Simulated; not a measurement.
# NH4+ (singlet): correlated methods under varied settings at distance N1–H4 = 1.600 Å

Aim: run NH4+ (singlet) at one geometry under a spread of methods and options, and see what each costs and gives.

The runs use an electronic-structure code, Gaussian basis; the settings change from run to run.

18 further runs of the same task are left out: 15 that didn't finish, 3 set aside as unsound or not needed.

### Step 1. The system

The geometry derives from a PBE0/def2-TZVP stationary point (not a proven minimum). One bond is set to the value named and the two fragments are kept rigid.

5 atoms, charge 1, spin multiplicity 1.

Atoms are counted from 1 here; the program's logs count them from 0.

Bond lengths: N1–H2 1.024 Å, N1–H3 1.024 Å, N1–H5 1.024 Å. Angles: H2–N1–H3 109.5°, H2–N1–H5 109.5°, H3–N1–H5 109.5°.

### Step 2. CCSD(T) on RHF/6-31G

The input, in.yaml:

```yaml
crystal:
  periodic: [false, false, false]
  atoms:
    - {symbol: N, position_ang: [0.018534, -0.018554, 0.018701]}
    - {symbol: H, position_ang: [0.608878, 0.573748, 0.608915]}
    - {symbol: H, position_ang: [-0.574387, -0.606800, 0.610385]}
    - {symbol: H, position_ang: [-0.902145, 0.903087, -0.910238]}
    - {symbol: H, position_ang: [0.610095, -0.612207, -0.568931]}
basis:
  gaussian: {orbitals: 6-31G}
total_charge: 1
magnetization: {spin_polarized: false}
hamiltonian: {pseudopotentials: {relativity: scalar}}
correlation: {method: ccsd_t, electrons: outside_noble_gas}
```

Started as:

```bash
> dft run in.yaml --threads 1 --pin off --events-out ev --progress --plain --max-ram 2393MiB
```

Log:

```text
Functional definition: HF
  name "HF"
  cite "Fock, Z. Phys. 61, 126 (1930) doi:10.1007/BF01340294"
  parent pbe
  exchange = exact_x
  correlation = 0
260 factors; integrals over basis functions are off by at most 2.5e-4 eV
mean field evaluation 1: about -1530.7518 eV, gradient 4.8e1 eV
mean field evaluation 2: about -1530.7495 eV, gradient 4.8e1 eV
mean field evaluation 4: about -1535.6934 eV, gradient 1.5e0 eV
mean field evaluation 8: about -1535.7066 eV, gradient 2.1e-5 eV
mean field evaluation 16: about -1535.7097 eV, gradient 6.8e-2 eV
mean field -1535.70664856 eV, -56.4361783952 hartree, gradient 3.6e-6 eV, S^2 0.000000; 0 other end points of the search recorded, 0 dependent functions left out
1 core orbitals not correlated: weight in the atoms' cores, before any rotation towards them, 1.000 or more for the frozen orbitals, at most 0.000 for the correlated occupied ones
reference -1535.70664856 eV, -56.4361783952 hartree; 4, 4 occupied and 12, 12 virtual orbitals, 260 factors
second order -3.62147764 eV of doubles, -0.00000000 eV of singles
cycle   1  -3.84806621 eV  change   -2.3e-1 eV  update   5.7e-2
cycle   2  -4.08612433 eV  change   -2.4e-1 eV  update   2.7e-2
cycle   3  -4.12352148 eV  change   -3.7e-2 eV  update   8.0e-3
cycle   4  -4.12300407 eV  change    5.2e-4 eV  update   2.0e-3
cycle   5  -4.12307601 eV  change   -7.2e-5 eV  update   4.8e-4
cycle   6  -4.12283562 eV  change    2.4e-4 eV  update   9.3e-5
cycle   7  -4.12284873 eV  change   -1.3e-5 eV  update   1.8e-5
cycle   8  -4.12284316 eV  change    5.6e-6 eV  update   3.8e-6
perturbative correction -0.06355614 eV, -0.0023356452 hartree
Total energy: -1539.89304786 eV, -56.5900257319 hartree
Relativity: scalar
```

It took 0.12 s on 1 thread of Arm Neoverse V2, shared host.

From the report: correlation -4.1864 eV; T1 0.016; largest double amplitude 0.15.

### Step 3. HF/def2-TZVP

Edit in.yaml of step 2 so:

```diff
@@ -9,6 +9,7 @@
 basis:
-  gaussian: {orbitals: 6-31G}
+  gaussian: {orbitals: def2-TZVP}
 total_charge: 1
 magnetization: {spin_polarized: false}
-hamiltonian: {pseudopotentials: {relativity: scalar}}
-correlation: {method: ccsd_t, electrons: outside_noble_gas}
+hamiltonian: {xc: hf, pseudopotentials: {relativity: none}}
+scf: {lower_state_search: full}
+output: {orbitals: {seedname: orbitals}}
```

Same command.

Log:

```text
Functional definition: HF
  name "HF"
  cite "Fock, Z. Phys. 61, 126 (1930) doi:10.1007/BF01340294"
  parent pbe
  exchange = exact_x
  correlation = 0
358 factors; their error is unknown
mean field evaluation 1: about -1530.0252 eV, gradient 5.6e1 eV
mean field evaluation 2: about -1533.8398 eV, gradient 3.5e1 eV
mean field evaluation 4: about -1536.1570 eV, gradient 6.3e-1 eV
mean field evaluation 8: about -1536.1716 eV, gradient 1.5e-5 eV
mean field -1536.17163522 eV, -56.4532663398 hartree, gradient 1.5e-5 eV, S^2 0.000000; 0 other end points of the search recorded, 0 dependent functions left out
reference -1536.17163522 eV, -56.4532663398 hartree; 5, 5 occupied and 50, 50 virtual orbitals, 358 factors
Total energy: -1536.17163522 eV, -56.4532663398 hartree
```

It took 0.09 s on 1 thread of Arm Neoverse V2, shared host.

### Step 4. MRCISD+Q(relaxed)(6,3)/6-31G

Edit in.yaml of step 3 so:

```diff
@@ -9,7 +9,4 @@
 basis:
-  gaussian: {orbitals: def2-TZVP}
+  gaussian: {orbitals: 6-31G}
 total_charge: 1
-magnetization: {spin_polarized: false}
-hamiltonian: {xc: hf, pseudopotentials: {relativity: none}}
-scf: {lower_state_search: full}
-output: {orbitals: {seedname: orbitals}}
+correlation: {method: fic_mrcisd_q_relaxed, electrons: valence, active_space: {window: {electrons: 6, orbitals: 3}}}
```

Launched as before.

Log, cut to the lines that bear on the results:

```text
Functional definition: HF
  name "HF"
  cite "Fock, Z. Phys. 61, 126 (1930) doi:10.1007/BF01340294"
  parent pbe
[...]
260 factors; integrals over basis functions are off by at most 2.5e-4 eV
[...]
mean field -1534.96254972 eV, -56.4088332671 hartree, gradient 3.6e-6 eV, S^2 0.000000; 0 other end points of the search recorded, 0 dependent functions left out
reference -1534.96254972 eV, -56.4088332671 hartree; 5, 5 occupied and 12, 12 virtual orbitals, 260 factors
state -1534.96254972 eV, -56.4088332671 hartree
contracted CI cycle   1: correlation 0.00000000 eV, 0.0000000000 hartree, residual 1.69e1 eV
contracted CI cycle   2: correlation -3.61254421 eV, -0.1327585511 hartree, residual 3.46e0 eV
contracted CI cycle   3: correlation -3.86794733 eV, -0.1421444426 hartree, residual 1.14e0 eV
contracted CI cycle   4: correlation -3.89495081 eV, -0.1431368020 hartree, residual 3.31e-1 eV
contracted CI cycle   5: correlation -3.89711578 eV, -0.1432163635 hartree, residual 9.61e-2 eV
contracted CI cycle   6: correlation -3.89726634 eV, -0.1432218964 hartree, residual 2.49e-2 eV
contracted CI cycle   7: correlation -3.89727619 eV, -0.1432222585 hartree, residual 5.96e-3 eV
contracted CI cycle   8: correlation -3.89727675 eV, -0.1432222791 hartree, residual 1.33e-3 eV
contracted CI cycle   9: correlation -3.89727678 eV, -0.1432222801 hartree, residual 3.44e-4 eV
state -1534.96254972 eV, -56.4088332671 hartree; corrected -1539.13868336 eV, -56.5623033478 hartree
WARN: 3 active orbitals are nearly empty or full. The corrections depend on them more than the energy does, and are more stable in an active space without them
Total energy: -1539.13868336 eV, -56.5623033478 hartree
```

It took 0.27 s on 1 thread of Arm Neoverse V2, shared host.

From the report: 1 determinant; active occupations 2.00, 2.00, 2.00. The report marks this result as in doubt.

### Step 5. CCSD(T) on UHF/aug-cc-pVDZ

Edit in.yaml of step 4 so:

```diff
@@ -9,4 +9,5 @@
 basis:
-  gaussian: {orbitals: 6-31G}
+  gaussian: {orbitals: aug-cc-pVDZ, fitting: {mean_field: def2-universal-jkfit}}
 total_charge: 1
-correlation: {method: fic_mrcisd_q_relaxed, electrons: valence, active_space: {window: {electrons: 6, orbitals: 3}}}
+magnetization: {spin_polarized: true, initial_magnetization: 0}
+correlation: {method: ccsd_t, electrons: outside_noble_gas}
```

Launched as before.

Log, cut to the lines that bear on the results:

```text
Functional definition: HF
  name "HF"
  cite "Fock, Z. Phys. 61, 126 (1930) doi:10.1007/BF01340294"
  parent pbe
[...]
149 factors; integrals over basis functions are off by at most 5.4e-1 eV
[...]
mean field -1535.79403445 eV, -56.4393897675 hartree, gradient 4.6e-7 eV, S^2 0.000000; 2 other end points of the search recorded, 0 dependent functions left out
1 core orbitals not correlated: weight in the atoms' cores, before any rotation towards them, 1.000 or more for the frozen orbitals, at most 0.000 for the correlated occupied ones
reference -1535.79403445 eV, -56.4393897675 hartree; 4, 4 occupied and 54, 54 virtual orbitals, 149 factors
second order -5.62688505 eV of doubles, -0.00000000 eV of singles
cycle   1  -5.92387623 eV  change   -3.0e-1 eV  update   5.1e-2
[...]
cycle   8  -6.15923439 eV  change    4.1e-6 eV  update   7.9e-6
perturbative correction -0.16497363 eV, -0.0060626690 hartree
Total energy: -1542.11824247 eV, -56.6718001254 hartree
```

Run time: 0.87 s. Hardware: 1 thread of Arm Neoverse V2, shared host.

From the report: ⟨S²⟩ of the determinant 0.000 (pure singlet: 0.00); correlation -6.3242 eV; T1 0.011; largest double amplitude 0.12.

### Step 6. CCSD on RHF/6-31++G**

Edit in.yaml of step 5 so:

```diff
@@ -9,5 +9,7 @@
 basis:
-  gaussian: {orbitals: aug-cc-pVDZ, fitting: {mean_field: def2-universal-jkfit}}
+  gaussian: {orbitals: "6-31++G**"}
 total_charge: 1
-magnetization: {spin_polarized: true, initial_magnetization: 0}
-correlation: {method: ccsd_t, electrons: outside_noble_gas}
+magnetization: {spin_polarized: false}
+correlation: {method: ccsd, electrons: outside_noble_gas}
+accuracy: high
+scf: {omitted_lower_state_checks: [cluster_reference]}
```

The command is unchanged.

Log, cut to the lines that bear on the results:

```text
Functional definition: HF
  name "HF"
  cite "Fock, Z. Phys. 61, 126 (1930) doi:10.1007/BF01340294"
  parent pbe
[...]
933 factors; integrals over basis functions are off by at most 3.3e-9 eV
[...]
mean field -1535.69206474 eV, -56.4356424498 hartree, gradient 2.6e-8 eV, S^2 0.000000; 0 other end points of the search recorded, 0 dependent functions left out
1 core orbitals not correlated: weight in the atoms' cores, before any rotation towards them, 1.000 or more for the frozen orbitals, at most 0.000 for the correlated occupied ones
reference -1535.69206474 eV, -56.4356424498 hartree; 4, 4 occupied and 38, 38 virtual orbitals, 933 factors
second order -5.47662911 eV of doubles, -0.00000000 eV of singles
cycle   1  -5.74387538 eV  change   -2.7e-1 eV  update   5.1e-2
[...]
cycle  19  -5.98047986 eV  change  -5.1e-10 eV  update  3.6e-10
Total energy: -1541.67254460 eV, -56.6554210308 hartree
Checks for a lower state left out: cluster_reference
```

Wall time 0.54 s (1 thread of Arm Neoverse V2, shared host).

From the report: correlation -5.9805 eV; T1 0.012; largest double amplitude 0.12.

### Step 7. CCSD(T) on RHF/def2-SVPD

Edit in.yaml of step 6 so:

```diff
@@ -9,7 +9,7 @@
 basis:
-  gaussian: {orbitals: "6-31++G**"}
+  gaussian: {orbitals: def2-SVPD}
 total_charge: 1
 magnetization: {spin_polarized: false}
-correlation: {method: ccsd, electrons: outside_noble_gas}
-accuracy: high
-scf: {omitted_lower_state_checks: [cluster_reference]}
+hamiltonian: {pseudopotentials: {relativity: none}}
+correlation: {method: ccsd_t, electrons: all, diis_vectors: 2}
+output: {forces: true}
```

Same command.

Log, cut to the lines that bear on the results:

```text
Functional definition: HF
  name "HF"
  cite "Fock, Z. Phys. 61, 126 (1930) doi:10.1007/BF01340294"
  parent pbe
[...]
510 factors; integrals over basis functions are off by at most 1.0e-3 eV
[...]
mean field -1534.51363097 eV, -56.3923358075 hartree, gradient 6.9e-7 eV, S^2 0.000000; 0 other end points of the search recorded, 0 dependent functions left out
reference -1534.51363097 eV, -56.3923358075 hartree; 5, 5 occupied and 47, 47 virtual orbitals, 510 factors
second order -5.72317077 eV of doubles, -0.00000000 eV of singles
cycle   1  -6.00127099 eV  change   -2.8e-1 eV  update   5.1e-2
[...]
cycle  11  -6.23817545 eV  change    4.3e-6 eV  update   3.6e-6
perturbative correction -0.16522878 eV, -0.0060720457 hartree
[...]
Total energy: -1540.91703520 eV, -56.6276565726 hartree
Atom 0 at     0.018534    -0.018554     0.018701 Å, force    -2.359911     2.362418    -2.381124 eV/Å
Atom 1 at     0.608878     0.573748     0.608915 Å, force    -0.039986     0.438822    -0.042169 eV/Å
Atom 2 at    -0.574387    -0.606800     0.610385 Å, force    -0.438798     0.040924    -0.041660 eV/Å
Atom 3 at    -0.902145     0.903087    -0.910238 Å, force     2.878271    -2.881281     2.904094 eV/Å
Atom 4 at     0.610095    -0.612207    -0.568931 Å, force    -0.039576     0.039116    -0.439142 eV/Å
Dipole moment:    -0.105872     0.105983    -0.106822 e Å
```

It took 1.4 s on 1 thread of Arm Neoverse V2, shared host.

From the report: correlation -6.4034 eV; T1 0.010; largest double amplitude 0.12.

### Step 8. NEVPT4(SD)(4,2)/def2-mTZVP

Edit in.yaml of step 7 so:

```diff
@@ -9,7 +9,4 @@
 basis:
-  gaussian: {orbitals: def2-SVPD}
+  gaussian: {orbitals: def2-mTZVP}
 total_charge: 1
-magnetization: {spin_polarized: false}
-hamiltonian: {pseudopotentials: {relativity: none}}
-correlation: {method: ccsd_t, electrons: all, diis_vectors: 2}
-output: {forces: true}
+correlation: {method: fic_nevpt4_sd, electrons: valence, active_space: {window: {electrons: 4, orbitals: 2}}}
```

The command is unchanged.

Log:

```text
Functional definition: HF
  name "HF"
  cite "Fock, Z. Phys. 61, 126 (1930) doi:10.1007/BF01340294"
  parent pbe
  exchange = exact_x
  correlation = 0
301 factors; integrals over basis functions are off by at most 1.2e-3 eV
mean field evaluation 1: about -1529.7827 eV, gradient 5.6e1 eV
mean field evaluation 2: about -1529.7818 eV, gradient 5.6e1 eV
mean field evaluation 4: about -1535.8921 eV, gradient 2.1e0 eV
mean field evaluation 8: about -1535.9170 eV, gradient 8.9e-2 eV
mean field -1535.91706318 eV, -56.4439109898 hartree, gradient 3.0e-6 eV, S^2 0.000000; 0 other end points of the search recorded, 0 dependent functions left out; unrestricted orbitals would lower it
reference -1535.91706318 eV, -56.4439109898 hartree; 5, 5 occupied and 26, 26 virtual orbitals, 301 factors
state -1535.91706318 eV, -56.4439109898 hartree
state -1535.91706318 eV, -56.4439109898 hartree; corrected -1541.58017522 eV, -56.6520265186 hartree
WARN: 2 active orbitals are nearly empty or full. The corrections depend on them more than the energy does, and are more stable in an active space without them
Total energy: -1541.58017522 eV, -56.6520265186 hartree
```

Run time: 0.3 s. Hardware: 1 thread of Arm Neoverse V2, shared host.

From the report: 1 determinant; active occupations 2.00, 2.00. The report marks this result as in doubt.

### Step 9. CCSD(T)/def2-SVPD

Edit in.yaml of step 8 so:

```diff
@@ -9,4 +9,6 @@
 basis:
-  gaussian: {orbitals: def2-mTZVP}
+  gaussian: {orbitals: def2-SVPD}
 total_charge: 1
-correlation: {method: fic_nevpt4_sd, electrons: valence, active_space: {window: {electrons: 4, orbitals: 2}}}
+magnetization: {spin_polarized: true, initial_magnetization: 0}
+hamiltonian: {xc: {name: PBE0}, pseudopotentials: {relativity: scalar}}
+correlation: {method: ccsd_t, electrons: outside_noble_gas}
```

Launched as before.

Log, cut to the lines that bear on the results:

```text
Functional definition: PBE0
  name "PBE0"
  cite "Adamo & Barone, J. Chem. Phys. 110, 6158 (1999) doi:10.1063/1.478522"
  cite "Perdew, Burke & Ernzerhof, Phys. Rev. Lett. 77, 3865 (1996) doi:10.1103/PhysRevLett.77.3865"
  parent pbe
[...]
510 factors; integrals over basis functions are off by at most 1.0e-3 eV
[...]
mean field -1543.56480831 eV, -56.7249604396 hartree, gradient 6.6e-6 eV, S^2 0.000000; 1 other end points of the search recorded, 0 dependent functions left out
1 core orbitals not correlated: weight in the atoms' cores, before any rotation towards them, 1.000 or more for the frozen orbitals, at most 0.000 for the correlated occupied ones
reference -1535.12312043 eV, -56.4147341319 hartree; 4, 4 occupied and 47, 47 virtual orbitals, 510 factors
second order -5.77215778 eV of doubles, -0.10150287 eV of singles
cycle   1  -6.04536751 eV  change   -1.8e-1 eV  update   4.9e-2
[...]
cycle   8  -6.26734491 eV  change    2.9e-6 eV  update   8.7e-6
perturbative correction -0.17173789 eV, -0.0063112511 hartree
Total energy: -1541.56220323 eV, -56.6513660602 hartree
Relativity: scalar
```

It took 1.5 s on 1 thread of Arm Neoverse V2, shared host.

From the report: ⟨S²⟩ of the determinant 0.000 (pure singlet: 0.00); correlation -6.4391 eV; T1 0.006; largest double amplitude 0.12. The orbitals are Kohn-Sham ones, so correlation energy and T1 don't compare with those on Hartree-Fock orbitals.

### Step 10. CCSD on RHF/cc-pVTZ-DK

Edit in.yaml of step 9 so:

```diff
@@ -9,6 +9,5 @@
 basis:
-  gaussian: {orbitals: def2-SVPD}
+  gaussian: {orbitals: cc-pVTZ-DK}
 total_charge: 1
-magnetization: {spin_polarized: true, initial_magnetization: 0}
-hamiltonian: {xc: {name: PBE0}, pseudopotentials: {relativity: scalar}}
-correlation: {method: ccsd_t, electrons: outside_noble_gas}
+magnetization: {spin_polarized: false}
+correlation: {method: ccsd, electrons: outside_noble_gas}
```

The command is unchanged.

Log, cut to the lines that bear on the results:

```text
Functional definition: HF
  name "HF"
  cite "Fock, Z. Phys. 61, 126 (1930) doi:10.1007/BF01340294"
  parent pbe
[...]
478 factors; integrals over basis functions are off by at most 9.3e-4 eV
[...]
mean field -1536.97730356 eV, -56.4828741053 hartree, gradient 6.7e-6 eV, S^2 0.000000; 0 other end points of the search recorded, 0 dependent functions left out; unrestricted orbitals would lower it
1 core orbitals not correlated: weight in the atoms' cores, before any rotation towards them, 1.000 or more for the frozen orbitals, at most 0.000 for the correlated occupied ones
reference -1536.97730356 eV, -56.4828741053 hartree; 4, 4 occupied and 81, 81 virtual orbitals, 478 factors
second order -6.60438490 eV of doubles, -0.00000000 eV of singles
cycle   1  -6.79643140 eV  change   -1.9e-1 eV  update   5.0e-2
[...]
cycle   9  -7.03935425 eV  change    6.8e-6 eV  update   2.7e-6
Total energy: -1544.01665781 eV, -56.7415656025 hartree
Relativity: scalar
```

Run time: 0.78 s. Hardware: 1 thread of Arm Neoverse V2, shared host.

From the report: correlation -7.0394 eV; T1 0.010; largest double amplitude 0.12.

### Step 11. The runs in one table

 † marks a result that the program doubts.

```
                                               level         correlated  functions  energy (eV)    time
               CCSD(T) on RHF/6-31G (relativity set)  outside noble gas         17   -1539.8930  0.12 s
                                        HF/def2-TZVP                            55   -1536.1716  0.09 s
                      MRCISD+Q(relaxed)(6,3)/6-31G †            valence         17   -1539.1387  0.27 s
                          CCSD(T) on UHF/aug-cc-pVDZ  outside noble gas         59   -1542.1182  0.87 s
                               CCSD on RHF/6-31++G**  outside noble gas         43   -1541.6725  0.54 s
                            CCSD(T) on RHF/def2-SVPD                all         52   -1540.9170   1.4 s
                        NEVPT4(SD)(4,2)/def2-mTZVP †            valence         31   -1541.5802   0.3 s
CCSD(T)/def2-SVPD (on PBE0 orbitals, relativity set)  outside noble gas         52   -1541.5622   1.5 s
                              CCSD on RHF/cc-pVTZ-DK  outside noble gas         86   -1544.0167  0.78 s
```

### Step 12. Summary of results

| quantity | value |
| --- | --- |
| runs | 9 |
| quickest | HF/def2-TZVP, 0.09 s |
| slowest | CCSD(T)/def2-SVPD (on PBE0 orbitals, relativity set), 1.5 s |

**Reading.** Total energies in different bases, with other cores or another treatment of relativity can't be set against each other. CCSD(T)/def2-SVPD (on PBE0 orbitals, relativity set) took 16 times as long as HF/def2-TZVP; the jobs differ in more than the method.
